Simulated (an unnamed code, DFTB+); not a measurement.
**Rhombohedral A7 Bi, lattice parameter c**

Reference value: 11.796 Å (measured, low temperature, zero-point motion not removed, hexagonal setting; as tabulated in Arnaud et al. (2016), arXiv:1602.08959).

Task: Put these levels in order of the lattice parameter c that they give for rhombohedral A7 Bi, smallest first: B3LYP (VWN-RPA form) (unnamed code), GFN2-xTB as cut by DFTB+, Hartree–Fock (unnamed code), LDA (unnamed code), r²SCANh (unnamed code).

Result: LDA (11.501 Å), r²SCANh (12.512 Å), GFN2-xTB as cut by DFTB+ (12.718 Å), B3LYP (VWN-RPA form) (13.997 Å), Hartree–Fock (22.722 Å)

Differences against the reference: GFN2-xTB as cut by DFTB+ +7.82 %, LDA -2.50 %, B3LYP (VWN-RPA form) +18.7 %, r²SCANh +6.07 %, Hartree–Fock +93 %.

The reference isn't brought to a static lattice, while the calculations are for one, so the differences are not the levels' errors alone.  Density-functional levels without +SOC have no spin–orbit coupling. r²SCANh, Hartree–Fock, B3LYP (VWN-RPA form): the cell comes from a level without a dispersion term, which matters for the spacing of layers, chains or molecules. LDA: LDA has no dispersion term either, though it tends to give short spacings of layers, chains or molecules. GFN2-xTB as cut by DFTB+: the method was fitted mainly to molecules. GFN2-xTB as cut by DFTB+: codes differ in how they cut the long-range tail of xTB's charge interaction in a crystal, so the value belongs to this code. Hartree–Fock: the layers are pushed far apart and hardly bound (bulk modulus about 0.9 GPa), so c is poorly determined and its value is only rough. Cutoffs and k meshes differ between the levels. The unnamed code's density-functional and Hartree–Fock values are scalar-relativistic unless marked +SOC, with PAW data made under PBE.

Differences are worked out from the printed values.
